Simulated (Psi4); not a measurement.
# C2H2F2 (vinylidene fluoride): r2SCAN/aug-cc-pVDZ

What is the vertical ionisation energy of C2H2F2 (vinylidene fluoride) at r2SCAN/aug-cc-pVDZ? 

The results are computed with Psi4 1.11.

2 further runs of the same task are left out: 2 set aside as unsound or not needed.

**What was measured.**

NIST CCCBDB quotes, for the gas: dipole moment 1.38 D.

The results are compared with them further down.

## 1. The molecule

C2H2F2: 6 atoms, total charge 0, spin state singlet. SMILES: `C=C(F)F`. The coordinates come from a PBE0-D4/def2-TZVP relaxation.

Bond lengths: C1–C2 1.315 Å, C2–F3 1.313 Å, C2–F4 1.313 Å, C1–H5 1.079 Å, C1–H6 1.079 Å. Angles: C1–C2–F3 125.2°, C1–C2–F4 125.2°, F3–C2–F4 109.6°, C2–C1–H5 119.7°, C2–C1–H6 119.7°, H5–C1–H6 120.6°.

## 2. The energy at r2SCAN/aug-cc-pVDZ

The input, c2h2f2.xyz:

```xyz
6
C2H2F2
C     -0.115900     0.471000    -0.544400
C      0.105000    -0.394600     0.420100
F     -0.454900    -0.363600     1.607600
F      0.919200    -1.422100     0.343000
H      0.394200     0.360600    -1.488400
H     -0.805600     1.284800    -0.384200
```

The input, run.py:

```python
import numpy as np
from ase.calculators.psi4 import Psi4
from ase.io import read

a = read('c2h2f2.xyz')
calc = Psi4(atoms=a, method='r2scan', basis='aug-cc-pVDZ', memory='1600MB', num_threads=1, charge=0, multiplicity=1, label='psi4-calc')
calc.psi4.set_options({'puream': True, 'e_convergence': 1e-09, 'd_convergence': 1e-08, 'scf_type': 'pk', 'dft_radial_points': 99, 'dft_spherical_points': 590})
a.calc = calc

print(f'energy: {a.get_potential_energy():.6f} eV')
```

Launch:

```bash
$ python run.py
```

psi4-calc.dat (excerpt; [...] marks lines left out):

```text
[...]
  Running in c1 symmetry.
[...]
  Nuclear repulsion =  118.253191627133290
[...]
  Multiplicity = 1
[...]
  Nalpha       = 16
  Nbeta        = 16
[...]
    Number of basis functions: 110
[...]
   @RKS iter   1:  -276.67437178156609   -8.18361e-02   6.91893e-03 DIIS/ADIIS
[...]
   @RKS iter  10:  -276.97336167286466   -3.80282e-11   8.11500e-09 DIIS
[...]
    Orbital Energies [Eh]
    ---------------------
    Doubly Occupied:
       1A    -24.561972     2A    -24.561961     3A    -10.224609
       4A    -10.056560     5A     -1.270444     6A     -1.208780
       7A     -0.759206     8A     -0.618173     9A     -0.557527
      10A     -0.496547    11A     -0.494693    12A     -0.418202
      13A     -0.417017    14A     -0.404630    15A     -0.381688
      16A     -0.247360
[...]
  @RKS Final Energy:  -276.97336167286466
   => Energetics <=
    Nuclear Repulsion Energy =            118.2531916271332904
    One-Electron Energy =                -616.1324029143827374
    Two-Electron Energy =                 253.2675261500091892
    DFT Exchange-Correlation Energy =     -32.3616765356244045
    Empirical Dispersion Energy =           0.0000000000000000
    VV10 Nonlocal Energy =                  0.0000000000000000
    Total Energy =                       -276.9733616728646552
[...]
 Multipole Moments:
 ------------------------------------------------------------------------------------
     Multipole            Electronic (a.u.)      Nuclear  (a.u.)        Total (a.u.)
 ------------------------------------------------------------------------------------
 L = 1.  Multiply by 2.5417464519 to convert [e a0] to [Debye]
 Dipole X            :          0.7472310           -0.8221528           -0.0749217
 Dipole Y            :         -2.9278111            3.2212958            0.2934847
 Dipole Z            :          3.2623720           -3.5894198           -0.3270478
 Magnitude           :                                                    0.4457654
[...]
```

Standard output:

```text
energy: -7536.829063 eV
```

Run time: 36 s. Hardware: 1 thread of Intel Xeon Platinum 8488C (Sapphire Rapids), shared host; peak memory 0.57 GiB.

## 3. The doublet cation

The input, input.inp:

```
memory 1.6 GB

molecule system {
  1 2
  C     -0.115900     0.471000    -0.544400
  C      0.105000    -0.394600     0.420100
  F     -0.454900    -0.363600     1.607600
  F      0.919200    -1.422100     0.343000
  H      0.394200     0.360600    -1.488400
  H     -0.805600     1.284800    -0.384200
  symmetry c1
  no_reorient
  no_com
}

set basis aug-cc-pVDZ
set reference uks
set puream true
set e_convergence 1e-09
set d_convergence 1e-08
set scf_type pk
set dft_radial_points 99
set dft_spherical_points 590
set maxiter 200

e_tot, wfn = energy("r2scan", return_wfn=True)
print_variables()
```

Launch:

```bash
$ psi4 input.inp input.out -n 1
```

input.out (excerpt; [...] marks lines left out):

```text
[...]
  Running in c1 symmetry.
[...]
  Nuclear repulsion =  118.253191627133290
[...]
  Multiplicity = 2
[...]
  Nalpha       = 16
  Nbeta        = 15
[...]
    Number of basis functions: 110
[...]
   @UKS iter   1:  -276.47182462809832    1.20711e-01   4.38496e-03 ADIIS/DIIS
[...]
   @UKS iter  13:  -276.59564552497386   -1.36424e-12   3.48251e-09 DIIS
[...]
   @S^2 Observed:                7.534982077E-01
[...]
    Orbital Energies [Eh]
    ---------------------
    Alpha Occupied:
       1A    -24.858769     2A    -24.858758     3A    -10.568156
       4A    -10.408126     5A     -1.560031     6A     -1.496012
       7A     -1.104600     8A     -0.905660     9A     -0.844092
      10A     -0.795589    11A     -0.795444    12A     -0.710630
      13A     -0.702220    14A     -0.694324    15A     -0.663004
      16A     -0.593557
    Alpha Virtual:
      17A     -0.340429    18A     -0.200206    19A     -0.191045
      20A     -0.138491    21A     -0.101672    22A     -0.098707
      23A     -0.096693    24A     -0.068975    25A     -0.063136
[...]
  @UKS Final Energy:  -276.59564552497386
   => Energetics <=
    Nuclear Repulsion Energy =            118.2531916271332904
    One-Electron Energy =                -606.5868796087797818
    Two-Electron Energy =                 243.7473603146301571
    DFT Exchange-Correlation Energy =     -32.0093178579574840
    Empirical Dispersion Energy =           0.0000000000000000
    VV10 Nonlocal Energy =                  0.0000000000000000
    Total Energy =                       -276.5956455249738610
[...]
 Multipole Moments:
 ------------------------------------------------------------------------------------
     Multipole            Electronic (a.u.)      Nuclear  (a.u.)        Total (a.u.)
 ------------------------------------------------------------------------------------
 L = 1.  Multiply by 2.5417464519 to convert [e a0] to [Debye]
 Dipole X            :         -7.0444632            6.9955771           -0.0488861
 Dipole Y            :         26.6180181          -26.3947497            0.2232684
 Dipole Z            :        -28.5126266           28.2268391           -0.2857874
 Magnitude           :                                                    0.3659414
[...]
```

It took 65 s on 1 thread of Intel Xeon Platinum 8488C (Sapphire Rapids), shared host; peak memory 0.55 GiB.

## 4. What came out

At r2SCAN/aug-cc-pVDZ:

| quantity | value |
| --- | --- |
| singlet C2H2F2: total energy | -276.97336 Eh |
| singlet C2H2F2: dipole moment | 1.13 D |
| singlet C2H2F2: HOMO energy | -6.73 eV |
| singlet C2H2F2: LUMO energy | -0.38 eV |
| singlet C2H2F2: HOMO–LUMO gap | 6.35 eV |
| doublet cation: total energy | -276.59565 Eh |
| doublet cation: HOMO energy (highest over α and β) | -16.15 eV |
| doublet cation: LUMO energy (lowest over α and β) | -13.77 eV |
| doublet cation: ⟨S²⟩ | 0.753 |
| vertical ionisation energy (to the doublet cation) | 10.278 eV |

**Reading.** The vertical ionisation energy comes to 10.28 eV (237 kcal/mol). The negative HOMO energy of the first species, 6.73 eV, lies 3.55 eV below that difference. At r2SCAN/aug-cc-pVDZ: The measured dipole moment is 1.38 D (NIST CCCBDB); the computed value is 0.25 D (18 %) too low.
